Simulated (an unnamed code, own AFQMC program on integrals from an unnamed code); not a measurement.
**BH2 (doublet): quantum Monte Carlo beside coupled cluster, aug-cc-pVTZ**

Aim: compute BH2 (doublet) with auxiliary-field quantum Monte Carlo on the same integrals as coupled cluster, and set the energies side by side.

The runs use the unnamed code, Gaussian basis, and an in-house AFQMC program on its integrals; all values are calculated; aug-cc-pVTZ, frozen cores.

To be run: PBE (unrestricted); r2SCAN (unrestricted); PBE0 (unrestricted); CCSD(T) on UHF; B3LYP (unrestricted); wB97M-V (unrestricted); B2PLYP (unrestricted); CCSDT(Q) on UHF; CCSD(T) on UHF; CCSD(T) on UHF; Phaseless AFQMC, CISD trial on UHF.

## Step 1: The geometry

The geometry is a PBE0/def2-TZVP stationary point (not a proven minimum) of the parent state, kept for this charge and spin.

3 atoms, charge 0, spin multiplicity 2.

Atoms are counted from 1 here; the program's logs count them from 0.

Bond lengths: B1–H2 1.179 Å, B1–H3 1.179 Å. Angles: H2–B1–H3 180.0°.

## Step 2: PBE (unrestricted)

Input file in.yaml:

```yaml
crystal:
  periodic: [false, false, false]
  atoms:
    - {symbol: B, position_ang: [0.000000, 0.000000, 0.000000]}
    - {symbol: H, position_ang: [0.000000, 0.000000, -1.179181]}
    - {symbol: H, position_ang: [0.000000, 0.000000, 1.179181]}
basis:
  gaussian: {orbitals: aug-cc-pVTZ}
magnetization: {spin_polarized: true, initial_magnetization: 1}
hamiltonian: {xc: {name: PBE}}
output: {orbitals: {seedname: orbitals}}
```

On the command line:

```sh
$ dft run in.yaml --threads 1 --pin off --events-out ev --progress --plain --max-ram 5632MiB --backend cpu
```

The log of the run:

```text
Functional definition: PBE
  name "PBE"
  cite "Perdew, Burke & Ernzerhof, Phys. Rev. Lett. 77, 3865 (1996) doi:10.1103/PhysRevLett.77.3865"
  parent pbe
  parameter kappa = 0.804
  parameter beta = 0.06672455060314922
  exchange = pbe_x(kappa = kappa, mu = beta*pi^2/3)
  correlation = pbe_c(beta = beta)
363 factors; their error is unknown
mean field evaluation 1: about -702.8660 eV, gradient 1.2e1 eV
mean field evaluation 2: about -703.3606 eV, gradient 9.3e0 eV
mean field evaluation 4: about -704.0630 eV, gradient 1.4e-1 eV
mean field evaluation 8: about -704.0466 eV, gradient 2.5e-2 eV
mean field evaluation 16: about -703.9585 eV, gradient 3.4e0 eV
mean field -704.04664451 eV, -25.8732369658 hartree, gradient 3.3e-6 eV, S^2 0.754765; 2 other end points of the search recorded, 0 dependent functions left out
reference -704.04671784 eV, -25.8732396607 hartree; 4, 3 occupied and 88, 89 virtual orbitals, 363 factors
Total energy: -704.04671784 eV, -25.8732396607 hartree
```

It took 1 s on 1 thread of AMD EPYC 7R13 (Zen 3), shared host; peak memory 1.6 GiB.

From the report: ⟨S²⟩ of the determinant 0.755 (pure doublet: 0.75).

## Step 3: r2SCAN (unrestricted)

Edit in.yaml of step 2 so:

```diff
@@ -9,3 +9,2 @@
 magnetization: {spin_polarized: true, initial_magnetization: 1}
-hamiltonian: {xc: {name: PBE}}
-output: {orbitals: {seedname: orbitals}}
+hamiltonian: {xc: {name: r2SCAN}}
```

Same command.

The log of the run:

```text
Functional definition: r2SCAN
  name "r2SCAN"
  cite "Furness, Kaplan, Ning, Perdew & Sun, J. Phys. Chem. Lett. 11, 8208 (2020) doi:10.1021/acs.jpclett.0c02405"
  cite "Furness, Kaplan, Ning, Perdew & Sun, J. Phys. Chem. Lett. 11, 9248 (2020) doi:10.1021/acs.jpclett.0c03077"
  parent r2scan
  parameter k0 = 0.174
  parameter k1 = 0.065
  parameter a1 = 4.9479
  exchange = r2scan_x(k0 = k0, k1 = k1, a1 = a1)
  correlation = r2scan_c
363 factors; their error is unknown
mean field evaluation 1: about -704.1358 eV, gradient 1.0e1 eV
mean field evaluation 2: about -704.7248 eV, gradient 5.9e0 eV
mean field evaluation 4: about -704.9636 eV, gradient 1.4e-1 eV
mean field evaluation 8: about -704.9462 eV, gradient 2.8e-2 eV
mean field evaluation 16: about -704.7589 eV, gradient 4.9e0 eV
mean field evaluation 32: about -704.7589 eV, gradient 4.9e0 eV
mean field -704.94617315 eV, -25.9062940335 hartree, gradient 3.1e-5 eV, S^2 0.759484; 2 other end points of the search recorded, 0 dependent functions left out
reference -704.94619886 eV, -25.9062949782 hartree; 4, 3 occupied and 88, 89 virtual orbitals, 363 factors
Total energy: -704.94619886 eV, -25.9062949782 hartree
```

It took 2 s on 1 thread of AMD EPYC 7R13 (Zen 3), shared host; peak memory 1.6 GiB.

From the report: ⟨S²⟩ of the determinant 0.759 (pure doublet: 0.75).

## Step 4: PBE0 (unrestricted)

Edit in.yaml of step 3 so:

```diff
@@ -9,2 +9,3 @@
 magnetization: {spin_polarized: true, initial_magnetization: 1}
-hamiltonian: {xc: {name: r2SCAN}}
+hamiltonian: {xc: {name: PBE0}}
+output: {orbitals: {seedname: orbitals}}
```

The command is unchanged.

The log of the run:

```text
Functional definition: PBE0
  name "PBE0"
  cite "Adamo & Barone, J. Chem. Phys. 110, 6158 (1999) doi:10.1063/1.478522"
  cite "Perdew, Burke & Ernzerhof, Phys. Rev. Lett. 77, 3865 (1996) doi:10.1103/PhysRevLett.77.3865"
  parent pbe
  parameter a = 0.25
  parameter kappa = 0.804
  parameter beta = 0.06672455060314922
  exchange = (1 - a)*pbe_x(kappa = kappa, mu = beta*pi^2/3) + a*exact_x
  correlation = pbe_c(beta = beta)
363 factors; their error is unknown
mean field evaluation 1: about -703.7900 eV, gradient 8.8e0 eV
mean field evaluation 2: about -704.2171 eV, gradient 4.3e0 eV
mean field evaluation 4: about -704.3444 eV, gradient 1.0e-1 eV
mean field evaluation 8: about -704.3315 eV, gradient 7.4e-4 eV
mean field -704.33153568 eV, -25.8837065233 hartree, gradient 3.6e-6 eV, S^2 0.756018; 0 other end points of the search recorded, 0 dependent functions left out
reference -704.33158622 eV, -25.8837083804 hartree; 4, 3 occupied and 88, 89 virtual orbitals, 363 factors
Total energy: -704.33158622 eV, -25.8837083804 hartree
```

It took 0.63 s on 1 thread of AMD EPYC 7R13 (Zen 3), shared host; peak memory 1.6 GiB.

From the report: ⟨S²⟩ of the determinant 0.756 (pure doublet: 0.75).

## Step 5: CCSD(T) on UHF

Edit in.yaml of step 4 so:

```diff
@@ -9,3 +9,2 @@
 magnetization: {spin_polarized: true, initial_magnetization: 1}
-hamiltonian: {xc: {name: PBE0}}
-output: {orbitals: {seedname: orbitals}}
+correlation: {method: ccsd_t, electrons: outside_noble_gas, hamiltonian_folder: ham}
```

On the command line:

```sh
$ dft run in.yaml --threads 1 --pin off --events-out ev --progress --plain --max-ram 16896MiB --backend cuda --devices 0, --max-vram 18GiB
```

The log of the run (excerpt; [...] marks lines left out):

```text
Functional definition: HF
  name "HF"
  cite "Fock, Z. Phys. 61, 126 (1930) doi:10.1007/BF01340294"
  parent pbe
[...]
516 factors; integrals over basis functions are off by at most 1.5e-3 eV
[...]
mean field -700.53894964 eV, -25.7443315569 hartree, gradient 1.0e-6 eV, S^2 0.765507; 3 other end points of the search recorded, 0 dependent functions left out
1 core orbitals not correlated: weight in the atoms' cores, before any rotation towards them, 1.000 or more for the frozen orbitals, at most 0.000 for the correlated occupied ones
reference -700.53894964 eV, -25.7443315569 hartree; 3, 2 occupied and 88, 89 virtual orbitals, 516 factors
second order -2.33584763 eV of doubles, -0.00000000 eV of singles
cycle   1  -2.70414595 eV  change   -3.7e-1 eV  update   4.3e-2
[...]
cycle   9  -2.85647468 eV  change    4.5e-6 eV  update   3.9e-6
perturbative correction -0.06005701 eV, -0.0022070545 hartree
Total energy: -703.45548134 eV, -25.8515121198 hartree
```

Wall time 3.7 s (1 × NVIDIA H100 80GB HBM3 with 1 thread of AMD EPYC 7R13 (Zen 3), shared host); peak host memory 1.6 GiB.

From the report: ⟨S²⟩ of the determinant 0.766 (pure doublet: 0.75); correlation -2.9165 eV; T1 0.011; largest double amplitude 0.03.

This run also writes the integrals to the folder ham.

## Step 6: B3LYP (unrestricted)

Edit in.yaml of step 5 so:

```diff
@@ -9,2 +9,2 @@
 magnetization: {spin_polarized: true, initial_magnetization: 1}
-correlation: {method: ccsd_t, electrons: outside_noble_gas, hamiltonian_folder: ham}
+hamiltonian: {xc: {name: B3LYP}}
```

On the command line:

```sh
$ dft run in.yaml --threads 1 --pin off --events-out ev --progress --plain --max-ram 5632MiB --backend cpu
```

The log of the run:

```text
Functional definition: B3LYP
  name "B3LYP"
  cite "Stephens, Devlin, Chabalowski & Frisch, J. Phys. Chem. 98, 11623 (1994) doi:10.1021/j100096a001"
  cite "Becke, Phys. Rev. A 38, 3098 (1988) doi:10.1103/PhysRevA.38.3098"
  cite "Lee, Yang & Parr, Phys. Rev. B 37, 785 (1988) doi:10.1103/PhysRevB.37.785"
  cite "Vosko, Wilk & Nusair, Can. J. Phys. 58, 1200 (1980) doi:10.1139/p80-159"
  parameter a0 = 0.2
  parameter ax = 0.72
  parameter ac = 0.81
  exchange = (1 - a0 - ax)*slater_x + ax*b88_x + a0*exact_x
  correlation = (1 - ac)*vwn_rpa_c + ac*lyp_c
363 factors; their error is unknown
mean field evaluation 1: about -705.0173 eV, gradient 1.0e1 eV
mean field evaluation 2: about -705.5186 eV, gradient 5.7e0 eV
mean field evaluation 4: about -705.7562 eV, gradient 1.0e-1 eV
mean field evaluation 8: about -705.7419 eV, gradient 5.8e-4 eV
mean field -705.74191610 eV, -25.9355370477 hartree, gradient 3.1e-5 eV, S^2 0.754364; 0 other end points of the search recorded, 0 dependent functions left out
reference -705.74215929 eV, -25.9355459846 hartree; 4, 3 occupied and 88, 89 virtual orbitals, 363 factors
Total energy: -705.74215929 eV, -25.9355459846 hartree
```

Run time: 0.73 s. Hardware: 1 thread of AMD EPYC 7R13 (Zen 3), shared host; peak memory 1.6 GiB.

From the report: ⟨S²⟩ of the determinant 0.754 (pure doublet: 0.75).

## Step 7: wB97M-V (unrestricted)

Edit in.yaml of step 6 so:

```diff
@@ -9,2 +9,3 @@
 magnetization: {spin_polarized: true, initial_magnetization: 1}
-hamiltonian: {xc: {name: B3LYP}}
+hamiltonian: {xc: {name: wB97M-V}}
+output: {orbitals: {seedname: orbitals}}
```

Same command.

The log of the run (excerpt; [...] marks lines left out):

```text
Functional definition: wB97M-V
  name "wB97M-V"
  cite "Mardirossian & Head-Gordon, J. Chem. Phys. 144, 214110 (2016) doi:10.1063/1.4952647"
  cite "Becke, J. Chem. Phys. 107, 8554 (1997) doi:10.1063/1.475007"
  cite "Vydrov & Van Voorhis, J. Chem. Phys. 133, 244103 (2010) doi:10.1063/1.3521275"
  # Of w^i u^j: cxij and so on, Table III.
[...]
  gx(w, u) = 1 - cx + cx01*u + cx10*w
  gss(w, u) = css00 + css04*u^4 + css10*w + css20*w^2 + css43*w^4*u^3
  gos(w, u) = cos00 + cos10*w + (cos20 + cos21*u)*w^2 + (cos60 + cos61*u)*w^6
[...]
      + integral(e_c_pw_mod_opposite_spin*gos(b97_w_opposite, b97_u_opposite)) + vv10(b, c)
363 factors; their error is unknown
179 factors; integrals over basis functions are off by at most 3.0e-5 eV
[...]
mean field -704.79064006 eV, -25.9005782979 hartree, gradient 4.2e-5 eV, S^2 0.752250; 0 other end points of the search recorded, 0 dependent functions left out
reference -704.79070907 eV, -25.9005808341 hartree; 4, 3 occupied and 88, 89 virtual orbitals, 363 factors
Total energy: -704.79070907 eV, -25.9005808341 hartree
```

It took 1.8 s on 1 thread of AMD EPYC 7R13 (Zen 3), shared host; peak memory 1.6 GiB.

From the report: ⟨S²⟩ of the determinant 0.752 (pure doublet: 0.75).

## Step 8: B2PLYP (unrestricted)

Edit in.yaml of step 7 so:

```diff
@@ -9,3 +9,3 @@
 magnetization: {spin_polarized: true, initial_magnetization: 1}
-hamiltonian: {xc: {name: wB97M-V}}
-output: {orbitals: {seedname: orbitals}}
+hamiltonian: {xc: {name: B2PLYP}}
+correlation: {electrons: outside_noble_gas}
```

The command is unchanged.

The log of the run (excerpt; [...] marks lines left out):

```text
Functional definition: B2PLYP
  name "B2PLYP"
  cite "Grimme, J. Chem. Phys. 124, 034108 (2006) doi:10.1063/1.2148954"
  cite "Becke, Phys. Rev. A 38, 3098 (1988) doi:10.1103/PhysRevA.38.3098"
  cite "Lee, Yang & Parr, Phys. Rev. B 37, 785 (1988) doi:10.1103/PhysRevB.37.785"
[...]
516 factors; integrals over basis functions are off by at most 1.5e-3 eV
[...]
mean field -703.88152676 eV, -25.8671690003 hartree, gradient 4.1e-6 eV, S^2 0.757265; 0 other end points of the search recorded, 0 dependent functions left out
1 core orbitals not correlated: weight in the atoms' cores, before any rotation towards them, 1.000 or more for the frozen orbitals, at most 0.000 for the correlated occupied ones
reference -703.88167264 eV, -25.8671743613 hartree; 3, 2 occupied and 88, 89 virtual orbitals, 516 factors
second order -2.85666503 eV of doubles, -0.00000000 eV of singles
Total energy: -704.65297220 eV, -25.8955190972 hartree
```

It took 0.84 s on 1 thread of AMD EPYC 7R13 (Zen 3), shared host; peak memory 1.6 GiB.

From the report: ⟨S²⟩ of the determinant 0.757 (pure doublet: 0.75).

## Step 9: CCSDT(Q) on UHF

Edit in.yaml of step 8 so:

```diff
@@ -9,3 +9,2 @@
 magnetization: {spin_polarized: true, initial_magnetization: 1}
-hamiltonian: {xc: {name: B2PLYP}}
-correlation: {electrons: outside_noble_gas}
+correlation: {method: ccsdt_q, electrons: outside_noble_gas}
```

On the command line:

```sh
$ dft run in.yaml --threads 1 --pin off --events-out ev --progress --plain --max-ram 16896MiB --backend cuda --devices 0, --max-vram 18GiB
```

The log of the run (excerpt; [...] marks lines left out):

```text
Functional definition: HF
  name "HF"
  cite "Fock, Z. Phys. 61, 126 (1930) doi:10.1007/BF01340294"
  parent pbe
[...]
999 factors; integrals over basis functions are off by at most 2.2e-7 eV
[...]
mean field -700.53895058 eV, -25.7443315916 hartree, gradient 1.0e-6 eV, S^2 0.765507; 3 other end points of the search recorded, 0 dependent functions left out
1 core orbitals not correlated: weight in the atoms' cores, before any rotation towards them, 1.000 or more for the frozen orbitals, at most 0.000 for the correlated occupied ones
reference -700.53895058 eV, -25.7443315916 hartree; 3, 2 occupied and 88, 89 virtual orbitals, 999 factors
second order -2.33585802 eV of doubles, -0.00000000 eV of singles
cycle   1  -2.70413509 eV  change   -3.7e-1 eV  update   4.7e-2
[...]
cycle  13  -2.92931026 eV  change   -2.9e-7 eV  update   2.6e-7
perturbative correction -0.00107226 eV, -0.0000394048 hartree
Total energy: -703.46933310 eV, -25.8520211628 hartree
```

Wall time 5.5 s (1 × NVIDIA H100 80GB HBM3 with 1 thread of AMD EPYC 7R13 (Zen 3), shared host); peak host memory 1.6 GiB.

From the report: ⟨S²⟩ of the determinant 0.766 (pure doublet: 0.75); correlation -2.9304 eV; T1 0.011; largest double amplitude 0.03.

## Step 10: CCSD(T) on UHF

Edit in.yaml of step 9 so:

```diff
@@ -7,4 +7,4 @@
 basis:
-  gaussian: {orbitals: aug-cc-pVTZ}
+  gaussian: {orbitals: "def2-TZVPPD.json"}
 magnetization: {spin_polarized: true, initial_magnetization: 1}
-correlation: {method: ccsdt_q, electrons: outside_noble_gas}
+correlation: {method: ccsd_t, electrons: outside_noble_gas}
```

Same command.

The log of the run (excerpt; [...] marks lines left out):

```text
Functional definition: HF
  name "HF"
  cite "Fock, Z. Phys. 61, 126 (1930) doi:10.1007/BF01340294"
  parent pbe
[...]
403 factors; integrals over basis functions are off by at most 1.1e-3 eV
[...]
mean field -700.54936302 eV, -25.7447142415 hartree, gradient 9.3e-7 eV, S^2 0.765452; 2 other end points of the search recorded, 0 dependent functions left out
1 core orbitals not correlated: weight in the atoms' cores, before any rotation towards them, 1.000 or more for the frozen orbitals, at most 0.000 for the correlated occupied ones
reference -700.54936302 eV, -25.7447142415 hartree; 3, 2 occupied and 67, 68 virtual orbitals, 403 factors
second order -2.30659378 eV of doubles, -0.00000000 eV of singles
cycle   1  -2.68059287 eV  change   -3.7e-1 eV  update   4.3e-2
[...]
cycle   9  -2.83326132 eV  change    3.8e-6 eV  update   3.4e-6
perturbative correction -0.05779099 eV, -0.0021237798 hartree
Total energy: -703.44041533 eV, -25.8509584543 hartree
```

Wall time 3.5 s (1 × NVIDIA H100 80GB HBM3 with 1 thread of AMD EPYC 7R13 (Zen 3), shared host); peak host memory 1.6 GiB.

From the report: ⟨S²⟩ of the determinant 0.765 (pure doublet: 0.75); correlation -2.8911 eV; T1 0.011; largest double amplitude 0.04.

## Step 11: CCSD(T) on UHF

Edit in.yaml of step 10 so:

```diff
@@ -7,3 +7,3 @@
 basis:
-  gaussian: {orbitals: "def2-TZVPPD.json"}
+  gaussian: {orbitals: "def2-QZVPPD.json"}
 magnetization: {spin_polarized: true, initial_magnetization: 1}
```

The command is unchanged.

The log of the run (excerpt; [...] marks lines left out):

```text
Functional definition: HF
  name "HF"
  cite "Fock, Z. Phys. 61, 126 (1930) doi:10.1007/BF01340294"
  parent pbe
[...]
739 factors; integrals over basis functions are off by at most 1.3e-3 eV
[...]
mean field -700.58588727 eV, -25.7460564830 hartree, gradient 2.5e-6 eV, S^2 0.765551; 2 other end points of the search recorded, 0 dependent functions left out
1 core orbitals not correlated: weight in the atoms' cores, before any rotation towards them, 1.000 or more for the frozen orbitals, at most 0.000 for the correlated occupied ones
reference -700.58588727 eV, -25.7460564830 hartree; 3, 2 occupied and 125, 126 virtual orbitals, 739 factors
second order -2.45447086 eV of doubles, -0.00000000 eV of singles
cycle   1  -2.78848709 eV  change   -3.3e-1 eV  update   4.3e-2
[...]
cycle   9  -2.94080250 eV  change    3.9e-6 eV  update   4.0e-6
perturbative correction -0.06409053 eV, -0.0023552836 hartree
Total energy: -703.59078031 eV, -25.8564842653 hartree
```

It took 3.6 s on 1 × NVIDIA H100 80GB HBM3 with 1 thread of AMD EPYC 7R13 (Zen 3), shared host; peak host memory 1.6 GiB.

From the report: ⟨S²⟩ of the determinant 0.766 (pure doublet: 0.75); correlation -3.0049 eV; T1 0.011; largest double amplitude 0.03.

## Step 12: Phaseless AFQMC, CISD trial on UHF

It reads the integrals that the CCSD(T) run on this determinant wrote.

On the command line:

```sh
$ afqmc ham --method phaseless --trial cisd --walkers 800 --populations 20 --least-time 60 --time-step 0.005 --steps-per-block 50 --equilibration-blocks 28 --max-blocks 4000 --target-error 0.00014 --factor-cut 1e-05 --start spin_pure --seed 3968 --release-times 0.24,0.51,0.99,1.62,2.4 --release-step 0.03 --release-every 3 --taylor-order 6
```

The log of the run:

```text
orbitals 91  electrons 3 2  factors 516 of 516
reference energy -25.74433156 Eh
CCSD correlation -0.10497355 Eh in 10 cycles, weight of the determinant in the CISD state 0.9466
energy of the start -25.849157 Eh
 block  time / (1/Eh)  mean weight  energy / Eh
     1     0.250  1.0000  -25.849175
     2     0.500  1.0000  -25.849711
     3     0.750  1.0005  -25.850223
     4     1.000  0.9997  -25.850713
     5     1.250  1.0002  -25.851268
     6     1.500  1.0001  -25.851153
     7     1.750  1.0003  -25.851590
     8     2.000  1.0006  -25.851644
     9     2.250  1.0006  -25.851919
    10     2.500  0.9999  -25.851994
    11     2.750  0.9997  -25.852019
    12     3.000  0.9995  -25.852139
    13     3.250  1.0006  -25.852268
    14     3.500  1.0003  -25.851891
    15     3.750  0.9999  -25.852188
    16     4.000  0.9994  -25.852029
    17     4.250  1.0002  -25.851951
    18     4.500  1.0002  -25.852069
    19     4.750  1.0000  -25.852164
    20     5.000  1.0006  -25.852115
    21     5.250  1.0001  -25.851783
    22     5.500  1.0001  -25.851555
    23     5.750  1.0000  -25.851731
    24     6.000  0.9998  -25.851768
    25     6.250  0.9991  -25.851875
    26     6.500  1.0000  -25.852274
    27     6.750  0.9998  -25.852199
    28     7.000  1.0002  -25.851738
    29     7.250  0.9999  -25.851963
    30     7.500  0.9998  -25.852134
    31     7.750  0.9995  -25.851681
    32     8.000  0.9999  -25.852169
    33     8.250  1.0004  -25.852394
    34     8.500  0.9994  -25.852278
    35     8.750  1.0000  -25.852086
    36     9.000  1.0002  -25.851846
    37     9.250  0.9999  -25.852091
    38     9.500  0.9996  -25.852103
    39     9.750  1.0005  -25.852035
    40    10.000  0.9996  -25.852059
    41    10.250  0.9994  -25.852407
    42    10.500  1.0000  -25.852019
    43    10.750  1.0002  -25.851722
    44    11.000  1.0003  -25.851571
    45    11.250  0.9998  -25.851241
    46    11.500  0.9999  -25.851687
    47    11.750  1.0000  -25.851495
    48    12.000  1.0003  -25.851428
    49    12.250  1.0001  -25.851499
    50    12.500  0.9995  -25.851917
    51    12.750  1.0000  -25.852144
    52    13.000  1.0009  -25.851818
    53    13.250  0.9999  -25.852184
    54    13.500  1.0003  -25.851902
    55    13.750  1.0000  -25.851854
    56    14.000  1.0002  -25.851977
    57    14.250  0.9999  -25.852005
    58    14.500  1.0001  -25.851957
    59    14.750  1.0004  -25.852193
    60    15.000  1.0000  -25.852213
    61    15.250  0.9992  -25.851863
    62    15.500  0.9996  -25.852161
    63    15.750  1.0002  -25.851688
    64    16.000  0.9996  -25.851683
    65    16.250  1.0001  -25.852415
    66    16.500  0.9998  -25.852557
    67    16.750  1.0000  -25.852337
    68    17.000  0.9995  -25.851967
    69    17.250  0.9994  -25.851806
    70    17.500  1.0003  -25.851823
    71    17.750  0.9999  -25.851896
    72    18.000  1.0003  -25.851889
    73    18.250  1.0003  -25.851612
    74    18.500  0.9997  -25.851666
    75    18.750  1.0000  -25.851744
    76    19.000  0.9998  -25.852237
    77    19.250  1.0004  -25.851788
    78    19.500  1.0001  -25.851579
error from the spread of 20 populations
released: time / (1/Eh)  energy / Eh  error  mean overlap
  0.24  -25.851952  0.000069  0.9950
  0.51  -25.851961  0.000068  0.9975
  0.99  -25.851978  0.000052  1.0007
  1.62  -25.852027  0.000062  0.9958
  2.40  -25.852015  0.000063  0.9859
energy -25.851936 +/- 0.000086 Eh
```

Hardware: 1 × NVIDIA H100 80GB HBM3 with 2 threads of AMD EPYC 7R13 (Zen 3), shared host.

Energy -703.4670 ± 0.0023 eV. Caveats: constraint bias not in the error.

## Step 13: All levels side by side

On the UHF determinant, counted from CCSDT(Q) (a yardstick, not exact):

```csv
level,energy (eV),from CCSDT(Q) (kcal/mol),statistical error (kcal/mol)
HF,-700.5389,+67.58,
MP2,-702.8748,+13.71,
CCSD,-703.3954,+1.70,
CCSD(T),-703.4555,+0.32,
CCSDT,-703.4683,+0.02,
CCSDT(Q),-703.4693,0.00,
"Phaseless AFQMC, CISD trial, step 0.005, 800 walkers",-703.4670,+0.05,0.05
```

The functionals' totals stand on their own zeros and serve differences with other points: PBE -704.047 eV; r2SCAN -704.946 eV; PBE0 -704.332 eV; B3LYP -705.742 eV; wB97M-V -704.791 eV; B2PLYP -704.653 eV.

## Step 14: Summary of results

| quantity | value |
| --- | --- |
| CCSD(T) on UHF from CCSDT(Q) | +0.32 kcal/mol |
| Phaseless AFQMC, CISD trial on UHF from CCSDT(Q) | +0.05 ± 0.05 kcal/mol |

On UHF the phaseless walk with the CISD trial lies +0.05 kcal/mol from CCSDT(Q), within three error bars. Error bars are statistical and leave out the constraint, the time step and what remains of the start.
